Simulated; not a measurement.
# BH2+ (triplet): one geometry, many settings at scale of all distances = 1.716, part 2 of 2

Gaussian basis; the settings change from run to run. The steps go on from the part before.

### 6 NEVPT4(SD)(4,7)/6-31G*

in.yaml reads:

```yaml
crystal:
  periodic: [false, false, false]
  atoms:
    - {symbol: B, position_ang: [0.000000, 0.000000, -0.290648]}
    - {symbol: H, position_ang: [0.000000, 1.219314, 1.558723]}
    - {symbol: H, position_ang: [0.000000, -1.219314, 1.558723]}
basis:
  gaussian: {orbitals: "6-31G*"}
total_charge: 1
magnetization: {spin_polarized: false, initial_magnetization: 2}
correlation: {method: fic_nevpt4_sd, electrons: all, active_space: {window: {electrons: 4, orbitals: 7}}}
accuracy: high
```

Run with:

```bash
> dft run in.yaml --threads 1 --pin off --events-out ev --progress --plain --max-ram 2393MiB
```

The log of the run:

```text
Functional definition: HF
  name "HF"
  cite "Fock, Z. Phys. 61, 126 (1930) doi:10.1007/BF01340294"
  parent pbe
  exchange = exact_x
  correlation = 0
345 factors; integrals over basis functions are off by at most 2.8e-9 eV
mean field evaluation 1: about -685.8909 eV, gradient 5.2e0 eV
mean field evaluation 2: about -685.8914 eV, gradient 5.2e0 eV
mean field evaluation 4: about -686.5945 eV, gradient 9.8e-1 eV
mean field evaluation 8: about -686.6043 eV, gradient 7.2e-4 eV
mean field -686.60430865 eV, -25.2322429459 hartree, gradient 1.6e-8 eV, S^2 2.000000; 0 other end points of the search recorded, 0 dependent functions left out
reference -686.60430865 eV, -25.2322429459 hartree; 4, 2 occupied and 15, 17 virtual orbitals, 345 factors
state -688.27147970 eV, -25.2935103519 hartree
state -688.27147970 eV, -25.2935103519 hartree; corrected -688.48140318 eV, -25.3012248974 hartree
Total energy: -688.48140318 eV, -25.3012248974 hartree
```

Run time: 0.75 s. Hardware: 1 thread of Arm Neoverse V1, shared host.

From the report: 128 determinants; active occupations 1.84, 1.00, 1.00, 0.06, 0.05, 0.05, 0.00.

### 7 FCI/def2-TZVP

in.yaml reads:

```yaml
crystal:
  periodic: [false, false, false]
  atoms:
    - {symbol: B, position_ang: [0.000000, 0.000000, -0.290648]}
    - {symbol: H, position_ang: [0.000000, 1.219314, 1.558723]}
    - {symbol: H, position_ang: [0.000000, -1.219314, 1.558723]}
basis:
  gaussian: {orbitals: def2-TZVP}
total_charge: 1
magnetization: {spin_polarized: false, initial_magnetization: 2}
correlation: {method: fci, electrons: outside_noble_gas}
accuracy: high
output: {forces: true}
```

Same command.

The log of the run:

```text
Functional definition: HF
  name "HF"
  cite "Fock, Z. Phys. 61, 126 (1930) doi:10.1007/BF01340294"
  parent pbe
  exchange = exact_x
  correlation = 0
661 factors; integrals over basis functions are off by at most 3.1e-9 eV
mean field evaluation 1: about -685.9757 eV, gradient 5.2e0 eV
mean field evaluation 2: about -685.9767 eV, gradient 5.2e0 eV
mean field evaluation 4: about -686.8697 eV, gradient 1.2e0 eV
mean field evaluation 8: about -686.8899 eV, gradient 2.9e-4 eV
mean field -686.88992830 eV, -25.2427392745 hartree, gradient 7.5e-9 eV, S^2 2.000000; 0 other end points of the search recorded, 0 dependent functions left out
mean field evaluation 16: about -686.7492 eV, gradient 3.3e0 eV
mean field evaluation 32: about -687.0641 eV, gradient 6.3e-1 eV
1 core orbitals not correlated: weight in the atoms' cores, before any rotation towards them, 1.000 or more for the frozen orbitals, at most 0.000 for the correlated occupied ones
reference -686.88992830 eV, -25.2427392745 hartree; 3, 1 occupied and 39, 41 virtual orbitals, 661 factors
state -688.82743222 eV, -25.3139412301 hartree
the calculation of the forces begins
Total energy: -688.82743222 eV, -25.3139412301 hartree
Atom 0 at     0.000000     0.000000    -0.290648 Å, force     0.000000    -0.000000     1.253747 eV/Å
Atom 1 at     0.000000     1.219314     1.558723 Å, force     0.000000    -0.130357    -0.626873 eV/Å
Atom 2 at     0.000000    -1.219314     1.558723 Å, force    -0.000000     0.130357    -0.626873 eV/Å
Dipole moment:     0.000000    -0.000000    -0.082905 e Å
```

It took 3 s on 1 thread of Arm Neoverse V1, shared host.

From the report: 190,000 determinants, symmetry B2.

### 8 CCSDT on ROHF/cc-pVDZ

Edit in.yaml of step 7 so:

```diff
@@ -7,7 +7,5 @@
 basis:
-  gaussian: {orbitals: def2-TZVP}
+  gaussian: {orbitals: cc-pVDZ}
 total_charge: 1
 magnetization: {spin_polarized: false, initial_magnetization: 2}
-correlation: {method: fci, electrons: outside_noble_gas}
-accuracy: high
-output: {forces: true}
+correlation: {method: ccsdt, electrons: valence}
```

The command is unchanged.

The log of the run:

```text
Functional definition: HF
  name "HF"
  cite "Fock, Z. Phys. 61, 126 (1930) doi:10.1007/BF01340294"
  parent pbe
  exchange = exact_x
  correlation = 0
412 factors; integrals over basis functions are off by at most 2.6e-7 eV
mean field evaluation 1: about -685.9050 eV, gradient 5.2e0 eV
mean field evaluation 2: about -685.9060 eV, gradient 5.2e0 eV
mean field evaluation 4: about -686.7312 eV, gradient 1.1e0 eV
mean field evaluation 8: about -686.7462 eV, gradient 3.2e-4 eV
mean field evaluation 16: about -686.7462 eV, gradient 1.2e-6 eV
mean field -686.74621093 eV, -25.2374577584 hartree, gradient 1.2e-6 eV, S^2 2.000000; 0 other end points of the search recorded, 0 dependent functions left out
mean field evaluation 32: about -686.9723 eV, gradient 2.6e-1 eV
1 core orbitals not correlated: weight in the atoms' cores, before any rotation towards them, 1.000 or more for the frozen orbitals, at most 0.000 for the correlated occupied ones
reference -686.74621093 eV, -25.2374577584 hartree; 3, 1 occupied and 20, 22 virtual orbitals, 412 factors
second order -1.01502600 eV of doubles, -0.02868930 eV of singles
cycle   1  -1.43495811 eV  change   -3.9e-1 eV  update   7.7e-2
cycle   2  -1.80621936 eV  change   -3.7e-1 eV  update   4.3e-2
cycle   3  -1.81516226 eV  change   -8.9e-3 eV  update   1.3e-2
cycle   4  -1.85015810 eV  change   -3.5e-2 eV  update   9.0e-3
cycle   5  -1.84561166 eV  change    4.5e-3 eV  update   4.5e-3
cycle   6  -1.84525347 eV  change    3.6e-4 eV  update   2.2e-3
cycle   7  -1.85036981 eV  change   -5.1e-3 eV  update   8.3e-4
cycle   8  -1.84885810 eV  change    1.5e-3 eV  update   4.5e-4
cycle   9  -1.84884857 eV  change    9.5e-6 eV  update   1.9e-4
cycle  10  -1.84920076 eV  change   -3.5e-4 eV  update   9.1e-5
cycle  11  -1.84916690 eV  change    3.4e-5 eV  update   5.9e-5
cycle  12  -1.84913025 eV  change    3.7e-5 eV  update   3.3e-5
cycle  13  -1.84912818 eV  change    2.1e-6 eV  update   1.2e-5
cycle  14  -1.84912871 eV  change   -5.4e-7 eV  update   4.1e-6
cycle  15  -1.84912696 eV  change    1.7e-6 eV  update   1.6e-6
cycle  16  -1.84912669 eV  change    2.8e-7 eV  update   7.1e-7
cycle  17  -1.84912681 eV  change   -1.2e-7 eV  update   2.6e-7
Total energy: -688.59533774 eV, -25.3054119152 hartree
```

Run time: 0.87 s. Hardware: 1 thread of Arm Neoverse V1, shared host.

From the report: correlation -1.8491 eV; T1 0.051; largest double amplitude 0.12.

### 9 CCSDT on UHF/def2-TZVP

Edit in.yaml of step 8 so:

```diff
@@ -7,5 +7,6 @@
 basis:
-  gaussian: {orbitals: cc-pVDZ}
+  gaussian: {orbitals: def2-TZVP}
 total_charge: 1
-magnetization: {spin_polarized: false, initial_magnetization: 2}
+magnetization: {spin_polarized: true, initial_magnetization: 2}
 correlation: {method: ccsdt, electrons: valence}
+output: {forces: true}
```

Same command.

The log of the run:

```text
Functional definition: HF
  name "HF"
  cite "Fock, Z. Phys. 61, 126 (1930) doi:10.1007/BF01340294"
  parent pbe
  exchange = exact_x
  correlation = 0
558 factors; integrals over basis functions are off by at most 1.4e-7 eV
mean field evaluation 1: about -686.0978 eV, gradient 5.8e0 eV
mean field evaluation 2: about -686.0987 eV, gradient 5.8e0 eV
mean field evaluation 4: about -687.0553 eV, gradient 1.2e0 eV
mean field evaluation 8: about -687.1177 eV, gradient 2.1e-1 eV
mean field evaluation 16: about -686.7481 eV, gradient 3.3e0 eV
mean field evaluation 32: about -687.0708 eV, gradient 6.8e-1 eV
mean field -687.12122957 eV, -25.2512394391 hartree, gradient 1.3e-6 eV, S^2 2.148495; 4 other end points of the search recorded, 0 dependent functions left out
1 core orbitals not correlated: weight in the atoms' cores, before any rotation towards them, 1.000 or more for the frozen orbitals, at most 0.000 for the correlated occupied ones
reference -687.12122957 eV, -25.2512394391 hartree; 3, 1 occupied and 39, 41 virtual orbitals, 558 factors
second order -0.92489456 eV of doubles, -0.00000000 eV of singles
cycle   1  -1.21620282 eV  change   -2.9e-1 eV  update   7.1e-2
cycle   2  -1.59161873 eV  change   -3.8e-1 eV  update   4.8e-2
cycle   3  -1.66130862 eV  change   -7.0e-2 eV  update   2.1e-2
cycle   4  -1.69465437 eV  change   -3.3e-2 eV  update   8.9e-3
cycle   5  -1.70410701 eV  change   -9.5e-3 eV  update   4.0e-3
cycle   6  -1.70071769 eV  change    3.4e-3 eV  update   2.3e-3
cycle   7  -1.70783102 eV  change   -7.1e-3 eV  update   1.4e-3
cycle   8  -1.70563924 eV  change    2.2e-3 eV  update   7.4e-4
cycle   9  -1.70549386 eV  change    1.5e-4 eV  update   3.1e-4
cycle  10  -1.70581029 eV  change   -3.2e-4 eV  update   9.7e-5
cycle  11  -1.70576022 eV  change    5.0e-5 eV  update   3.9e-5
cycle  12  -1.70574725 eV  change    1.3e-5 eV  update   2.2e-5
cycle  13  -1.70574453 eV  change    2.7e-6 eV  update   1.2e-5
cycle  14  -1.70575179 eV  change   -7.3e-6 eV  update   6.0e-6
cycle  15  -1.70575271 eV  change   -9.2e-7 eV  update   2.5e-6
cycle  16  -1.70575173 eV  change    9.8e-7 eV  update   1.3e-6
cycle  17  -1.70575152 eV  change    2.1e-7 eV  update   7.4e-7
cycle  18  -1.70575139 eV  change    1.3e-7 eV  update   4.2e-7
the calculation of the forces begins
Total energy: -688.82698096 eV, -25.3139246466 hartree
Atom 0 at     0.000000     0.000000    -0.290648 Å, force    -0.000000     0.000000     1.252847 eV/Å
Atom 1 at     0.000000     1.219314     1.558723 Å, force     0.000000    -0.130036    -0.626424 eV/Å
Atom 2 at     0.000000    -1.219314     1.558723 Å, force    -0.000000     0.130036    -0.626424 eV/Å
Dipole moment:     0.000000     0.000000    -0.082937 e Å
```

It took 21 s on 1 thread of Arm Neoverse V1, shared host; peak memory 0.29 GiB.

From the report: ⟨S²⟩ of the determinant 2.148 (pure triplet: 2.00); correlation -1.7058 eV; T1 0.057; largest double amplitude 0.12.

### 10 MP2 on UHF/6-31++G**

Edit in.yaml of step 9 so:

```diff
@@ -7,6 +7,5 @@
 basis:
-  gaussian: {orbitals: def2-TZVP}
+  gaussian: {orbitals: "6-31++G**"}
 total_charge: 1
 magnetization: {spin_polarized: true, initial_magnetization: 2}
-correlation: {method: ccsdt, electrons: valence}
-output: {forces: true}
+correlation: {method: mp2, electrons: outside_noble_gas}
```

The command is unchanged.

The log of the run:

```text
Functional definition: HF
  name "HF"
  cite "Fock, Z. Phys. 61, 126 (1930) doi:10.1007/BF01340294"
  parent pbe
  exchange = exact_x
  correlation = 0
274 factors; integrals over basis functions are off by at most 5.4e-4 eV
mean field evaluation 1: about -685.8749 eV, gradient 5.7e0 eV
mean field evaluation 2: about -685.8767 eV, gradient 5.7e0 eV
mean field evaluation 4: about -686.8145 eV, gradient 1.1e0 eV
mean field evaluation 8: about -686.8746 eV, gradient 1.7e-1 eV
mean field evaluation 16: about -686.5961 eV, gradient 1.6e0 eV
mean field -686.87663720 eV, -25.2422508354 hartree, gradient 1.3e-6 eV, S^2 2.152087; 4 other end points of the search recorded, 0 dependent functions left out
1 core orbitals not correlated: weight in the atoms' cores, before any rotation towards them, 1.000 or more for the frozen orbitals, at most 0.000 for the correlated occupied ones
reference -686.87663720 eV, -25.2422508354 hartree; 3, 1 occupied and 27, 29 virtual orbitals, 274 factors
second order -0.80808810 eV of doubles, -0.00000000 eV of singles
Total energy: -687.68472530 eV, -25.2719475254 hartree
```

Wall time 0.12 s (1 thread of Arm Neoverse V1, shared host).

From the report: ⟨S²⟩ of the determinant 2.152 (pure triplet: 2.00).

### 11 All runs side by side

 † marks a result that the program doubts.

| level | correlated | functions | energy (eV) | time |
| --- | --- | --- | --- | --- |
| NEVPT2(2,7)/def2-SVPD † | outside noble gas | 36 | -686.8577 | 0.45 s |
| CCSDT(Q)/6-31G* (on B3LYP orbitals) | all | 19 | -688.4903 | 1.9 s |
| MP2 on ROHF/cc-pVDZ | outside noble gas | 24 | -687.7899 | 0.12 s |
| CCSD(T)/def2-mTZVP (on B3LYP orbitals) | outside noble gas | 25 | -688.5194 | 1.2 s |
| NEVPT4(SD)(4,7)/6-31G* | all | 19 | -688.4814 | 0.75 s |
| FCI/def2-TZVP | outside noble gas | 43 | -688.8274 | 3 s |
| CCSDT on ROHF/cc-pVDZ | valence | 24 | -688.5953 | 0.87 s |
| CCSDT on UHF/def2-TZVP | valence | 43 | -688.8270 | 21 s |
| MP2 on UHF/6-31++G** | outside noble gas | 31 | -687.6847 | 0.12 s |

### 12 Results

What follows sums up all 2 parts.

```
quantity                         value
    runs                             9
quickest   MP2 on ROHF/cc-pVDZ, 0.12 s
 slowest  CCSDT on UHF/def2-TZVP, 21 s
```

**Reading.** Total energies in different bases, with other cores or another treatment of relativity can't be set against each other. CCSDT on UHF/def2-TZVP took 175 times as long as MP2 on ROHF/cc-pVDZ; the jobs differ in more than the method.
